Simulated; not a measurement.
**SiH3 (doublet): correlated methods under varied settings at scale of all distances = 1.099**

Aim: run SiH3 (doublet) at one geometry under a spread of methods and options, and see what each costs and gives.

The runs use an electronic-structure code, Gaussian basis; the settings change from run to run.

7 further runs of the same task are left out: 1 for a mislabelled method, 4 that didn't finish, 2 set aside as unsound or not needed.

### 1 What is computed

The geometry derives from a PBE0/def2-TZVP stationary point (not a proven minimum). All distances are scaled together.

4 atoms, charge 0, spin multiplicity 2.

Atoms are counted from 1 here; the program's logs count them from 0.

Bond lengths: Si1–H2 1.633 Å, Si1–H3 1.633 Å, Si1–H4 1.633 Å. Angles: H2–Si1–H3 111.3°, H2–Si1–H4 111.3°, H3–Si1–H4 111.3°.

### 2 MRCISD+Q(relaxed)(1,2)/6-31G

The input, in.yaml:

```yaml
crystal:
  periodic: [false, false, false]
  atoms:
    - {symbol: Si, position_ang: [0.000099, -0.000068, -0.048067]}
    - {symbol: H, position_ang: [1.555468, 0.016038, 0.449620]}
    - {symbol: H, position_ang: [-0.792443, 1.340800, 0.442929]}
    - {symbol: H, position_ang: [-0.765770, -1.354937, 0.446808]}
basis:
  gaussian: {orbitals: 6-31G}
magnetization: {spin_polarized: false, initial_magnetization: 1}
hamiltonian: {pseudopotentials: {relativity: scalar}}
correlation: {method: fic_mrcisd_q_relaxed, electrons: outside_noble_gas, active_space: {window: {electrons: 1, orbitals: 2}}}
```

Command:

```sh
$ dft run in.yaml --threads 1 --pin off --events-out ev --progress --plain --max-ram 2393MiB
```

What it wrote:

```text
Functional definition: HF
  name "HF"
  cite "Fock, Z. Phys. 61, 126 (1930) doi:10.1007/BF01340294"
  parent pbe
  exchange = exact_x
  correlation = 0
239 factors; integrals over basis functions are off by at most 2.0e-4 eV
mean field evaluation 1: about -7920.7094 eV, gradient 6.3e0 eV
mean field evaluation 2: about -7920.7098 eV, gradient 6.3e0 eV
mean field evaluation 4: about -7921.0752 eV, gradient 2.7e-1 eV
mean field evaluation 8: about -7921.0761 eV, gradient 1.1e-4 eV
mean field -7921.07612134 eV, -291.0941783612 hartree, gradient 1.1e-6 eV, S^2 0.750000; 0 other end points of the search recorded, 0 dependent functions left out
reference -7921.07612134 eV, -291.0941783612 hartree; 9, 8 occupied and 10, 11 virtual orbitals, 239 factors
state -7921.07612134 eV, -291.0941783612 hartree
contracted CI cycle   1: correlation 0.00000000 eV, 0.0000000000 hartree, residual 8.85e0 eV
contracted CI cycle   2: correlation -1.92835110 eV, -0.0708655958 hartree, residual 1.56e0 eV
contracted CI cycle   3: correlation -2.00611977 eV, -0.0737235419 hartree, residual 3.55e-1 eV
contracted CI cycle   4: correlation -2.00923784 eV, -0.0738381289 hartree, residual 9.42e-2 eV
contracted CI cycle   5: correlation -2.00949860 eV, -0.0738477113 hartree, residual 3.28e-2 eV
contracted CI cycle   6: correlation -2.00952540 eV, -0.0738486965 hartree, residual 9.10e-3 eV
contracted CI cycle   7: correlation -2.00952802 eV, -0.0738487925 hartree, residual 2.64e-3 eV
contracted CI cycle   8: correlation -2.00952822 eV, -0.0738487999 hartree, residual 7.08e-4 eV
state -7921.07612134 eV, -291.0941783612 hartree; corrected -7923.21510018 eV, -291.1727843834 hartree
WARN: 1 active orbitals are nearly empty or full. The corrections depend on them more than the energy does, and are more stable in an active space without them
Total energy: -7923.21510018 eV, -291.1727843834 hartree
Relativity: scalar
```

Wall time 0.27 s (1 thread of Arm Neoverse V2, shared host).

From the report: 2 determinants; active occupations 1.00, 0.00. The report marks this result as in doubt.

### 3 NEVPT2(7,4)/STO-3G

The input, in.yaml:

```yaml
crystal:
  periodic: [false, false, false]
  atoms:
    - {symbol: Si, position_ang: [0.000099, -0.000068, -0.048067]}
    - {symbol: H, position_ang: [1.555468, 0.016038, 0.449620]}
    - {symbol: H, position_ang: [-0.792443, 1.340800, 0.442929]}
    - {symbol: H, position_ang: [-0.765770, -1.354937, 0.446808]}
basis:
  gaussian: {orbitals: STO-3G}
magnetization: {spin_polarized: false, initial_magnetization: 1}
correlation: {method: sc_nevpt2, electrons: outside_noble_gas, active_space: {window: {electrons: 7, orbitals: 4}}}
accuracy: high
scf: {lower_state_search: off}
```

The command is unchanged.

What it wrote:

```text
Functional definition: HF
  name "HF"
  cite "Fock, Z. Phys. 61, 126 (1930) doi:10.1007/BF01340294"
  parent pbe
  exchange = exact_x
  correlation = 0
these checks for a lower state are left out or cut short: stability, starts, cluster_reference, orbital_swaps, neighbouring_geometries, increment
183 factors; integrals over basis functions are off by at most 1.2e-8 eV
mean field evaluation 1: about -7815.1568 eV, gradient 7.2e0 eV
mean field evaluation 2: about -7815.1559 eV, gradient 7.1e0 eV
mean field evaluation 4: about -7815.7105 eV, gradient 3.4e-1 eV
mean field evaluation 8: about -7815.7106 eV, gradient 5.6e-5 eV
mean field -7815.71063649 eV, -287.2220682122 hartree, gradient 5.2e-8 eV, S^2 0.750000; 0 other end points of the search recorded, 0 dependent functions left out
reference -7815.71063649 eV, -287.2220682122 hartree; 9, 8 occupied and 3, 4 virtual orbitals, 183 factors
state -7815.71063649 eV, -287.2220682122 hartree
state -7815.71063649 eV, -287.2220682122 hartree; corrected -7816.63103695 eV, -287.2558923051 hartree
Total energy: -7816.63103695 eV, -287.2558923051 hartree
Checks for a lower state left out: stability, starts, cluster_reference, orbital_swaps, neighbouring_geometries, increment
```

Wall time 0.06 s (1 thread of Arm Neoverse V2, shared host).

From the report: 3 determinants; active occupations 2.00, 2.00, 2.00, 1.00.

### 4 MP2 on ROHF/6-31G

Edit in.yaml of step 3 so:

```diff
@@ -8,6 +8,5 @@
 basis:
-  gaussian: {orbitals: STO-3G}
+  gaussian: {orbitals: 6-31G}
 magnetization: {spin_polarized: false, initial_magnetization: 1}
-correlation: {method: sc_nevpt2, electrons: outside_noble_gas, active_space: {window: {electrons: 7, orbitals: 4}}}
-accuracy: high
+correlation: {method: mp2, electrons: outside_noble_gas}
 scf: {lower_state_search: off}
```

Same command.

What it wrote:

```text
Functional definition: HF
  name "HF"
  cite "Fock, Z. Phys. 61, 126 (1930) doi:10.1007/BF01340294"
  parent pbe
  exchange = exact_x
  correlation = 0
these checks for a lower state are left out or cut short: stability, starts, cluster_reference, orbital_swaps, neighbouring_geometries, increment
236 factors; integrals over basis functions are off by at most 2.1e-4 eV
mean field evaluation 1: about -7905.8892 eV, gradient 6.3e0 eV
mean field evaluation 2: about -7905.8895 eV, gradient 6.3e0 eV
mean field evaluation 4: about -7906.2550 eV, gradient 2.7e-1 eV
mean field evaluation 8: about -7906.2562 eV, gradient 1.2e-4 eV
mean field -7906.25617276 eV, -290.5495552962 hartree, gradient 1.1e-6 eV, S^2 0.750000; 0 other end points of the search recorded, 0 dependent functions left out
5 core orbitals not correlated: weight in the atoms' cores, before any rotation towards them, 1.000 or more for the frozen orbitals, at most 0.000 for the correlated occupied ones
reference -7906.25617276 eV, -290.5495552962 hartree; 4, 3 occupied and 10, 11 virtual orbitals, 236 factors
second order -1.43858164 eV of doubles, -0.01076902 eV of singles
Total energy: -7907.70552342 eV, -290.6028179505 hartree
Checks for a lower state left out: stability, starts, cluster_reference, orbital_swaps, neighbouring_geometries, increment
```

Wall time 0.09 s (1 thread of Arm Neoverse V2, shared host).

### 5 CISDT/def2-mTZVP

Edit in.yaml of step 4 so:

```diff
@@ -8,5 +8,4 @@
 basis:
-  gaussian: {orbitals: 6-31G}
+  gaussian: {orbitals: def2-mTZVP}
 magnetization: {spin_polarized: false, initial_magnetization: 1}
-correlation: {method: mp2, electrons: outside_noble_gas}
-scf: {lower_state_search: off}
+correlation: {active_space: {ras: {orbitals: [3, 1, 22], electrons: 7, max_holes: 3, max_particles: 3}, fixed_orbitals: true}}
```

Launched as before.

What it wrote:

```text
Functional definition: HF
  name "HF"
  cite "Fock, Z. Phys. 61, 126 (1930) doi:10.1007/BF01340294"
  parent pbe
  exchange = exact_x
  correlation = 0
292 factors; integrals over basis functions are off by at most 5.9e-4 eV
mean field evaluation 1: about -7907.0194 eV, gradient 8.1e0 eV
mean field evaluation 2: about -7907.0195 eV, gradient 8.1e0 eV
mean field evaluation 4: about -7907.6029 eV, gradient 5.2e-1 eV
mean field evaluation 8: about -7907.6047 eV, gradient 8.9e-7 eV
mean field -7907.60471583 eV, -290.5991133397 hartree, gradient 2.5e-6 eV, S^2 0.750000; 0 other end points of the search recorded, 0 dependent functions left out
reference -7907.60471583 eV, -290.5991133397 hartree; 9, 8 occupied and 22, 23 virtual orbitals, 292 factors
state -7910.25229803 eV, -290.6964101910 hartree
Total energy: -7910.25229803 eV, -290.6964101910 hartree
```

Wall time 1.4 s (1 thread of Arm Neoverse V2, shared host).

From the report: 121,366 determinants.

### 6 NEVPT2(1,8)/def2-mTZVP

Edit in.yaml of step 5 so:

```diff
@@ -10,2 +10,3 @@
 magnetization: {spin_polarized: false, initial_magnetization: 1}
-correlation: {active_space: {ras: {orbitals: [3, 1, 22], electrons: 7, max_holes: 3, max_particles: 3}, fixed_orbitals: true}}
+correlation: {method: sc_nevpt2, electrons: all, active_space: {window: {electrons: 1, orbitals: 8}, states: [{multiplicity: 2, weights: [1, 0.5, 1, 1]}], root: 2}}
+accuracy: high
```

Same command.

What it wrote:

```text
Functional definition: HF
  name "HF"
  cite "Fock, Z. Phys. 61, 126 (1930) doi:10.1007/BF01340294"
  parent pbe
  exchange = exact_x
  correlation = 0
565 factors; integrals over basis functions are off by at most 3.7e-9 eV
mean field evaluation 1: about -7907.0173 eV, gradient 8.1e0 eV
mean field evaluation 2: about -7907.0187 eV, gradient 8.1e0 eV
mean field evaluation 4: about -7907.6030 eV, gradient 5.2e-1 eV
mean field evaluation 8: about -7907.6047 eV, gradient 6.0e-4 eV
mean field -7907.60472232 eV, -290.5991135784 hartree, gradient 3.3e-8 eV, S^2 0.750000; 0 other end points of the search recorded, 0 dependent functions left out
reference -7907.60472232 eV, -290.5991135784 hartree; 9, 8 occupied and 22, 23 virtual orbitals, 565 factors
state -7907.43284126 eV, -290.5927970656 hartree
state -7901.70692642 eV, -290.3823735766 hartree
state -7901.70692281 eV, -290.3823734441 hartree
state -7901.69743377 eV, -290.3820247282 hartree
state -7907.43284126 eV, -290.5927970656 hartree; corrected -7910.54425305 eV, -290.7071393402 hartree
state -7901.70692642 eV, -290.3823735766 hartree; corrected -7904.73688026 eV, -290.4937223266 hartree
state -7901.70692281 eV, -290.3823734441 hartree; corrected -7904.73687666 eV, -290.4937221941 hartree
state -7901.69743377 eV, -290.3820247282 hartree; corrected -7904.97736848 eV, -290.5025601055 hartree
an earlier search ended where averaged states of different weights were degenerate, so these states were given the mean of their weights and the orbitals were optimised with it; in the result, neighbours among these states lie up to 9.5e-3 eV apart
WARN: 4 active orbitals are nearly empty or full. The corrections depend on them more than the energy does, and are more stable in an active space without them
Total energy: -7904.73687666 eV, -290.4937221941 hartree
```

Run time: 4.2 s. Hardware: 1 thread of Arm Neoverse V2, shared host.

From the report: 6 determinants; active occupations (of the averaged states) 0.29, 0.24, 0.24, 0.24, 0.00, 0.00, 0.00, 0.00. The report marks this result as in doubt.

### 7 All runs side by side

Where basis and cores are those of an earlier FCI/6-31G run (-7908.3802 eV), and the state is the same kind, the miss against it is given. † marks a result that the program doubts.

```
                                                  level         correlated  functions  energy (eV)  from FCI (meV)    time
        MRCISD+Q(relaxed)(1,2)/6-31G (relativity set) †  outside noble gas         19   -7923.2151                  0.27 s
                                     NEVPT2(7,4)/STO-3G  outside noble gas         12   -7816.6310                  0.06 s
                                      MP2 on ROHF/6-31G  outside noble gas         19   -7907.7055           674.7  0.09 s
                                       CISDT/def2-mTZVP  outside noble gas         31   -7910.2523                   1.4 s
NEVPT2(1,8)/def2-mTZVP (excited root 2 of an average) †                all         31   -7904.7369                   4.2 s
```

### 8 Results

```
quantity                                                           value
    runs                                                               5
quickest                                      NEVPT2(7,4)/STO-3G, 0.06 s
 slowest  NEVPT2(1,8)/def2-mTZVP (excited root 2 of an average) †, 4.2 s
```

Total energies in different bases, with other cores or another treatment of relativity can't be set against each other. NEVPT2(1,8)/def2-mTZVP (excited root 2 of an average) † took 71 times as long as NEVPT2(7,4)/STO-3G; the jobs differ in more than the method.
